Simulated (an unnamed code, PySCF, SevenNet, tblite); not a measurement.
# Ladder of methods for the cohesive energy of zinc-blende AlSb

Reference value: 3.31 eV/atom (measured, zero-point energy (9/8 kB θD) added and atomic spin-orbit splittings removed, spin-orbit-averaged atoms; as tabulated in Paulus et al. (1996), arXiv:cond-mat/9605064).

```
level (code)           value (eV/atom)  cell (Å³/atom)
---------------------  ---------------  --------------
GFN1-xTB (tblite)                 6.31           26.01
SevenNet-l3i5                     3.12           30.33
LDA (unnamed code)                      3.98           28.47
BLYP (unnamed code)                      ___           31.50
PBE (PySCF)                3.10 ± 0.05           30.43
PBE-D3(BJ) (unnamed code)                ___           29.06
PBE-D4 (unnamed code)                   3.57           29.02
rVV10 (unnamed code)                    3.45           30.49
r²SCAN (unnamed code)                    ___           29.46
r²SCAN+rVV10 (unnamed code)             3.51           29.19
HSE06 (unnamed code)                    3.25           29.35
Hartree–Fock (unnamed code)              ___           30.44
```

Some entries are withheld; supply them.


- BLYP (unnamed code), value (eV/atom): 2.79
- PBE-D3(BJ) (unnamed code), value (eV/atom): 3.55
- r²SCAN (unnamed code), value (eV/atom): 3.34
- Hartree–Fock (unnamed code), value (eV/atom): 1.91

Errors against the reference: GFN1-xTB +3.00 eV/atom, SevenNet-l3i5 -0.19 eV/atom, LDA +0.67 eV/atom, BLYP -0.52 eV/atom, PBE -0.21 eV/atom, PBE-D3(BJ) +0.24 eV/atom, PBE-D4 +0.26 eV/atom, rVV10 +0.14 eV/atom, r²SCAN +0.03 eV/atom, r²SCAN+rVV10 +0.20 eV/atom, HSE06 -0.06 eV/atom, Hartree–Fock -1.40 eV/atom.

Leaving aside GFN1-xTB (doubt noted below), SevenNet-l3i5 (doubt noted below): Once the reference is moved by up to 0.10 eV/atom (a margin picked here for doubts on the reference and the settings) and values within 0.03 eV/atom count as equal, the nearest can be r²SCAN (+0.03 eV/atom), HSE06 (-0.06 eV/atom) or rVV10 (+0.14 eV/atom). Of all the levels other than those two left aside, Hartree–Fock (-1.40 eV/atom) misses by most.

Free atoms are spin-polarised, in the lowest state found; at levels without +SOC their spin–orbit coupling is left out.  A ± on a computed value is a rough bar: the spread of its extrapolation, a floor set from checks against published values, or a statistical error. Density-functional levels without +SOC have no spin–orbit coupling, which shifts binding energies of heavy elements. GFN1-xTB: the free atoms are run in the same model without spin. GFN1-xTB: the method was fitted mainly to molecules. GFN1-xTB: the run uses a supercell at the zone centre in place of a k mesh. SevenNet-l3i5: free atoms can lie outside what these potentials were trained on. Each level is taken at its own relaxed cell. Cutoffs and k meshes differ between the levels. The unnamed code's density-functional and Hartree–Fock values are scalar-relativistic unless marked +SOC, with PAW data made under PBE.

Machine-learned potentials (SevenNet-l3i5) are trained on DFT data: a solid inside that data is no test of them.

Differences are worked out from the printed values.
